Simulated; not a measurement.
Total density of states per atom from plane-wave PAW LDA, in 0.25 eV bins, energy from the Fermi level:

| E (eV) | states/eV/atom |
|---|---|
| -7.85 | 0.24 |
| -7.60 | 0.91 |
| -7.35 | 3.37 |
| -7.10 | 4.19 |
| -6.85 | 2.18 |
| -6.60 | 1.38 |
| -6.35 | 2.44 |
| -6.10 | 4.66 |
| -5.85 | 0.61 |
| -5.60 | 0.03 |
| -5.35 | 0.00 |
| -5.10 | 0.00 |
| -4.85 | 0.00 |
| -4.60 | 0.02 |
| -4.35 | 0.06 |
| -4.10 | 0.14 |
| -3.85 | 1.72 |
| -3.60 | 1.35 |
| -3.35 | 0.44 |
| -3.10 | 0.31 |
| -2.85 | 0.47 |
| -2.60 | 0.54 |
| -2.35 | 0.56 |
| -2.10 | 0.67 |
| -1.85 | 0.82 |
| -1.60 | 0.96 |
| -1.35 | 0.79 |
| -1.10 | 0.72 |
| -0.85 | 0.69 |
| -0.60 | 0.68 |
| -0.35 | 0.67 |
| -0.10 | 0.39 |
| 0.15 | 0.01 |
| 0.40 | 0.01 |
| 0.65 | 0.01 |
| 0.90 | 0.02 |
| 1.15 | 0.02 |
| 1.40 | 0.02 |
| 1.65 | 0.03 |
| 1.90 | 0.04 |
| 2.15 | 0.04 |
| 2.40 | 0.05 |
| 2.65 | 0.06 |
| 2.90 | 0.07 |
| 3.15 | 0.09 |
| 3.40 | 0.10 |
| 3.65 | 0.12 |
| 3.90 | 0.17 |
| 4.15 | 0.27 |
| 4.40 | 0.37 |
| 4.65 | 0.36 |

Question: Pick the material that matches.
(A) ZrN, rock salt
(B) CdO, rock salt
(C) BaTiO3, cubic perovskite
(D) Cd, hcp (Mg type)

Answer: B, CdO, rock salt. Within 0.5 eV of the Fermi level: O 2p 82 %, Cd 4d 15 %. Projections are on Löwdin-orthogonalised atomic valence shells; empty p or d shells of many metals are not among them.

Space group Fm-3m (rock salt). The cell was relaxed with LDA under the symmetry of its start; of distortions, only those at the zone centre were tested. The volume moved by 15 % from the start of the relaxation. The measured gap is 0.84 eV (lower of two indirect gaps; 0 K or low temperature; 100 K; as given in E. Menéndez-Proupin, G. Gutiérrez, E. Palmero et al., Physical Review B (2004), arXiv:cond-mat/0405700), which this level misses. Spin–orbit coupling is left out wherever it is not named.

Potentials: the later of the program's two PAW sets.
